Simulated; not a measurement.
**Computed properties of BeTe**

BeTe:
```xyz
2
Lattice="0.0000 2.7772 2.7772 2.7772 0.0000 2.7772 2.7772 2.7772 0.0000" Properties=species:S:1:pos:R:3 pbc="T T T"
Te     4.1659     4.1659     4.1659
Be     0.0000     0.0000     0.0000
```

Space group F-43m (No. 216), zinc blende; conventional cell a = b = c = 5.5545 Å, α = β = γ = 90.00°.

Method: LDA in a plane-wave PAW code. Structure relaxed to zero pressure with the same functional. Other levels are named where they apply.

Cell and energy:

```
Property                                                       Value
-----------------------------------------------------  -------------
Volume per atom                                             21.42 Å³
Density                                                   5.30 g/cm³
Formation energy from the elements (no fitted shifts)  -0.36 eV/atom
```

Electronic structure:

```
Property                                                                                         Result
--------------------------------------------  ---------------------------------------------------------
Band gap                                                                             1.79 eV (indirect)
Valence-band maximum                                                                               at Γ
Conduction-band minimum                                                     at X (3 equivalent valleys)
Smallest direct gap on the standard path                                                        3.59 eV
Electron effective mass                                           0.25, 0.25, 1.3 mₑ (principal values)
Hole effective mass, band 1 of 3 at the edge   0.32 along [100], 2.6 along [110], 0.78 along [111] (mₑ)
Hole effective mass, band 2 of 3 at the edge  0.32 along [100], 0.32 along [110], 0.78 along [111] (mₑ)
Hole effective mass, band 3 of 3 at the edge  0.20 along [100], 0.13 along [110], 0.12 along [111] (mₑ)
```

Mechanics:

```
Quantity                                                                                      Value
-----------------------------------------------------------  --------------------------------------
Bulk modulus (Birch–Murnaghan fit)                                                         63.7 GPa
Pressure derivative B′                                                                          4.0
Elastic constants (relaxed ions, GPa)                             C11 = 106, C12 = 42.8, C44 = 53.3
Mechanical stability                                         stable (all eigenvalues of C positive)
Hill bulk and shear moduli                                                        63.8 and 43.1 GPa
Young's modulus                                                                             106 GPa
Poisson's ratio                                                                                0.22
Debye temperature from the elastic constants                                                  339 K
Piezoelectric stress constants (proper, relaxed ions, C/m²)                  e14 = e25 = e36 = 0.17
```

Phonons:

```
Property                                                             Value
--------------------------------------------------  ----------------------
Highest zone-centre frequency (without LO–TO term)                481 cm⁻¹
Zone-centre stability                               no imaginary mode at Γ
```

Measured values beside these (the calculation is for a static lattice, so differences also hold thermal and zero-point effects unless the basis says static lattice):

```tsv
quantity	measured	LDA	basis and source
gap (eV)	2.80	1.79 (no spin–orbit coupling)	temperature not stated; as given in arXiv:1807.05623
a (Å)	5.626	5.554	temperature not stated; as given in Fabio Bernardini, Maria Peressi, Vincenzo Fiorentini, Physical review. B, Condensed matter (2000), arXiv:cond-mat/0007180
B₀ (GPa)	67.0	63.7	room temperature; as given in arXiv:2303.01780
```

The cell was relaxed with LDA under the symmetry of its start. Signs of piezoelectric constants follow the polarity of the cell as given. The references are the lowest solids computed at this level, not always the standard phases. Spin–orbit coupling is left out wherever it is not named.

Potentials: the later of the program's two PAW sets.
